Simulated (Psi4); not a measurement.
# PBE0/def2-SVP run of C3H3NO (isoxazole)

Aim: the energy change on altering one bond length of C3H3NO (isoxazole) at PBE0/def2-SVP, from 2 runs. 

The results are computed with Psi4 1.11.

**Measured values to compare with.**

From NIST CCCBDB, for the gas: dipole moment 2.9 D.

The results are compared with them further down.

## Step 1: The system as given

The species is C3H3NO (8 atoms), meant as a singlet with charge 0. SMILES: `c1cnoc1`. The shape is that of a PBE0-D4/def2-TZVP optimisation.

Bond lengths: C1–C2 1.416 Å, C2–N3 1.302 Å, N3–O4 1.373 Å, C1–C5 1.352 Å, O4–C5 1.333 Å, C1–H6 1.076 Å, C2–H7 1.080 Å, C5–H8 1.079 Å. Some angles: C1–C2–N3 112.0°, C2–C1–C5 102.7°, C2–N3–O4 105.7°, N3–O4–C5 109.2°, C1–C5–O4 110.4°, C1–C2–H7 129.0°, N3–C2–H7 119.0°, C2–C1–H6 128.9°, C5–C1–H6 128.4°, C1–C5–H8 133.5°.

## Step 2: Energy and gradient at PBE0/def2-SVP

input.json reads:

```json
{
 "schema_name": "qcschema_input",
 "schema_version": 1,
 "molecule": {
  "schema_name": "qcschema_molecule",
  "schema_version": 2,
  "symbols": ["C", "C", "N", "O", "C", "H", "H", "H"],
  "geometry": [-0.84765555, 0.61212009, 1.04035092, 1.75818229, 0.00801244, 1.06848895, 2.49398495, -1.00476738, -1.05034757, 0.38134673, -1.10057649, -2.55190506, -1.57508672, -0.13929171, -1.29075853, -1.97797633, 1.45869849, 2.50422727, 3.12273463, 0.27750628, 2.56277098, -3.35552999, -0.11172061, -2.28282695],
  "molecular_charge": 0,
  "molecular_multiplicity": 1,
  "fix_symmetry": "c1"
 },
 "driver": "gradient",
 "model": {
  "method": "pbe0",
  "basis": "def2-SVP"
 },
 "keywords": {
  "puream": true,
  "e_convergence": 1e-09,
  "d_convergence": 1e-08,
  "scf_type": "pk",
  "dft_radial_points": 99,
  "dft_spherical_points": 590
 }
}
```

On the command line:

```sh
$ psi4 --qcschema input.json -n 1 --memory 2200MB
```

stdout:

```text
[...]
  Running in c1 symmetry.
[...]
  Nuclear repulsion =  163.234937957522419
[...]
  Multiplicity = 1
[...]
  Nalpha       = 18
  Nbeta        = 18
[...]
    Number of basis functions: 85
[...]
   @RKS iter   1:  -245.40421594429819   -1.56688e-02   6.54845e-03 ADIIS/DIIS
[...]
   @RKS iter  12:  -245.57578231283941   -1.33582e-12   2.75384e-09 DIIS
[...]
    Orbital Energies [Eh]
    ---------------------
    Doubly Occupied:
       1A    -19.308143     2A    -14.438554     3A    -10.307452
       4A    -10.273858     5A    -10.251133     6A     -1.186491
       7A     -0.894487     8A     -0.824020     9A     -0.654656
      10A     -0.613445    11A     -0.569695    12A     -0.501583
      13A     -0.474722    14A     -0.439679    15A     -0.414365
      16A     -0.324766    17A     -0.322009    18A     -0.288917
[...]
  @RKS Final Energy:  -245.57578231283941
   => Energetics <=
    Nuclear Repulsion Energy =            163.2349379575224191
    One-Electron Energy =                -655.8005657299561335
    Two-Electron Energy =                 271.6987306197098633
    DFT Exchange-Correlation Energy =     -24.7088851601155852
    Empirical Dispersion Energy =           0.0000000000000000
    VV10 Nonlocal Energy =                  0.0000000000000000
    Total Energy =                       -245.5757823128394080
[...]
 Multipole Moments:
 ------------------------------------------------------------------------------------
     Multipole            Electronic (a.u.)      Nuclear  (a.u.)        Total (a.u.)
 ------------------------------------------------------------------------------------
 L = 1.  Multiply by 2.5417464519 to convert [e a0] to [Debye]
 Dipole X            :          0.9253648           -1.7646053           -0.8392404
 Dipole Y            :         -0.8761015            1.3282206            0.4521191
 Dipole Z            :         -1.6606673            2.3020241            0.6413567
 Magnitude           :                                                    1.1489450
[...]
  -Total Gradient:
     Atom            X                  Y                   Z
    ------   -----------------  -----------------  -----------------
       1       -0.001120639579    -0.001018001742    -0.003245915031
       2        0.000707366042     0.000497612910     0.001674702257
       3        0.002640619307     0.002610714291     0.008168049484
       4       -0.004792118467    -0.000924967345    -0.005200306209
       5       -0.003088795167     0.003068964528     0.005926249640
       6        0.004056457607    -0.003122875142    -0.005468615642
       7       -0.004764008643    -0.001037311993    -0.005455801068
       8        0.006364516775    -0.000076395391     0.003597948847
[...]
```

The result, in JSON:

```text
{
 "driver": "gradient",
 "model": {
  "method": "pbe0",
  "basis": "def2-SVP"
 },
 "success": true,
 "return_result": [-0.0011206395787823412, -0.001018001741639435, -0.0032459150307806717, 0.0007073660422017014, 0.0004976129104917043, 0.0016747022572074777, 0.002640619306755465, 0.002610714291074734, 0.008168049484001988, -0.004792118467382839, -0.0009249673445141104, -0.005200306209007521, -0.003088795166881514, 0.0030689645280171027, 0.00592624963980542, 0.004056457607298697, -0.0031228751420872697, -0.005468615641638919, -0.004764008643048656, -0.001037311992683379, -0.005455801067798471, 0.006364516775412082, -7.639539075685996e-05, 0.0035979488473315002],
 "properties": {
  "calcinfo_nbasis": 85,
  "calcinfo_nmo": 85,
  "calcinfo_nalpha": 18,
  "calcinfo_nbeta": 18,
  "calcinfo_natom": 8,
  "nuclear_repulsion_energy": 163.23493795752242,
  "return_energy": -245.5757823128394,
  "return_gradient": [-0.0011206395787823412, -0.001018001741639435, -0.0032459150307806717, 0.0007073660422017014, 0.0004976129104917043, 0.0016747022572074777, 0.002640619306755465, 0.002610714291074734, 0.008168049484001988, -0.004792118467382839, -0.0009249673445141104, -0.005200306209007521, -0.003088795166881514, 0.0030689645280171027, 0.00592624963980542, 0.004056457607298697, -0.0031228751420872697, -0.005468615641638919, -0.004764008643048656, -0.001037311992683379, -0.005455801067798471, 0.006364516775412082, -7.639539075685996e-05, 0.0035979488473315002],
  "scf_one_electron_energy": -655.8005657299561,
  "scf_two_electron_energy": 271.69873061970986,
  "scf_xc_energy": -24.708885160115585,
  "scf_dipole_moment": [-0.8392404294996263, 0.45211905633767646, 0.6413567202573403],
  "scf_total_energy": -245.5757823128394,
  "scf_total_gradient": [-0.0011206395787823412, -0.001018001741639435, -0.0032459150307806717, 0.0007073660422017014, 0.0004976129104917043, 0.0016747022572074777, 0.002640619306755465, 0.002610714291074734, 0.008168049484001988, -0.004792118467382839, -0.0009249673445141104, -0.005200306209007521, -0.003088795166881514, 0.0030689645280171027, 0.00592624963980542, 0.004056457607298697, -0.0031228751420872697, -0.005468615641638919, -0.004764008643048656, -0.001037311992683379, -0.005455801067798471, 0.006364516775412082, -7.639539075685996e-05, 0.0035979488473315002],
  "scf_iterations": 12
 }
}
```

It took 31 s on 1 thread of Intel Xeon Platinum 8259CL at 2.50GHz (Skylake/Cascade Lake), shared host; peak memory 1.3 GiB.

## Step 3: The distorted shape: a single-point energy at PBE0/def2-SVP

c3h3no.dat reads:

```
memory 2200 MB

molecule {
  0 1
  C     -1.026220     0.209834    -0.082049
  C      0.352730    -0.109846    -0.067159
  N      0.742100    -0.645786    -1.188399
  O     -0.375860    -0.696486    -1.982989
  C     -1.411160    -0.187796    -1.315619
  H     -1.624360     0.657824     0.692601
  H      1.652480     0.146850     1.356160
  H     -2.353330    -0.173206    -1.840599
  symmetry c1
}

set {
  basis                def2-SVP
  puream               true
  e_convergence        1e-09
  d_convergence        1e-08
  scf_type             pk
  dft_radial_points    99
  dft_spherical_points 590
}

e_tot, wfn = energy('pbe0', return_wfn=True)
oeprop(wfn, 'WIBERG_LOWDIN_INDICES', 'MAYER_INDICES', 'DIPOLE', title='PBE0')
```

On the command line:

```sh
$ psi4 -i c3h3no.dat -o c3h3no.out -n 1
```

c3h3no.out:

```text
[...]
  Running in c1 symmetry.
[...]
  Nuclear repulsion =  160.535845562174643
[...]
  Multiplicity = 1
[...]
  Nalpha       = 18
  Nbeta        = 18
[...]
    Number of basis functions: 85
[...]
   @RKS iter   1:  -245.18051465932484   -4.60130e-03   7.27110e-03 ADIIS/DIIS
[...]
   @RKS iter  13:  -245.43698558828837   -2.13163e-12   2.35365e-09 DIIS
[...]
    Orbital Energies [Eh]
    ---------------------
    Doubly Occupied:
       1A    -19.317735     2A    -14.446317     3A    -10.320247
       4A    -10.315469     5A    -10.261938     6A     -1.195394
       7A     -0.898974     8A     -0.831936     9A     -0.655558
      10A     -0.604046    11A     -0.556833    12A     -0.508947
      13A     -0.473140    14A     -0.426217    15A     -0.350173
      16A     -0.330667    17A     -0.318827    18A     -0.295367
[...]
  @RKS Final Energy:  -245.43698558828837
   => Energetics <=
    Nuclear Repulsion Energy =            160.5358455621746430
    One-Electron Energy =                -650.1816710825701193
    Two-Electron Energy =                 268.7786954901878858
    DFT Exchange-Correlation Energy =     -24.5698555580807785
    Empirical Dispersion Energy =           0.0000000000000000
    VV10 Nonlocal Energy =                  0.0000000000000000
    Total Energy =                       -245.4369855882883655
[...]
 Multipole Moments:
 ------------------------------------------------------------------------------------
     Multipole            Electronic (a.u.)      Nuclear  (a.u.)        Total (a.u.)
 ------------------------------------------------------------------------------------
 L = 1.  Multiply by 2.5417464519 to convert [e a0] to [Debye]
 Dipole X            :          0.3064411           -1.2468047           -0.9403636
 Dipole Y            :         -0.9964654            1.4304845            0.4340191
 Dipole Z            :         -2.3336901            2.8690527            0.5353626
 Magnitude           :                                                    1.1658771
[...]
```

It took 24 s on 1 thread of Intel Xeon Platinum 8259CL at 2.50GHz (Skylake/Cascade Lake), shared host; peak memory 1.2 GiB.

## Step 4: What came out

At PBE0/def2-SVP:

| quantity | value |
| --- | --- |
| first shape: total energy | -245.57578 Eh |
| first shape: dipole moment | 2.92 D |
| first shape: HOMO energy | -7.86 eV |
| first shape: LUMO energy | -0.36 eV |
| first shape: HOMO–LUMO gap | 7.50 eV |
| first shape: largest force on an atom | 0.461 eV/Å |
| distorted shape: total energy | -245.43699 Eh |
| distorted shape: dipole moment | 2.96 D |
| distorted shape: HOMO energy | -8.04 eV |
| distorted shape: LUMO energy | -2.58 eV |
| distorted shape: HOMO–LUMO gap | 5.46 eV |
| energy change with the C2–H7 bond stretched from 1.080 to 1.944 Å | 3.777 eV |

What this shows: With the C2–H7 bond stretched from 1.080 to 1.944 Å the energy rises by 3.78 eV (364 kJ/mol). The first shape isn't relaxed at this level, so the change isn't measured from a minimum. A restricted reference can't describe the breaking bond well at this length. The largest force (first shape) is 0.46 eV/Å: the shape isn't a stationary point for this species at this level. The measured dipole moment is 2.90 D (NIST CCCBDB); the computed value is 0.02 D (0.7 %) too high.
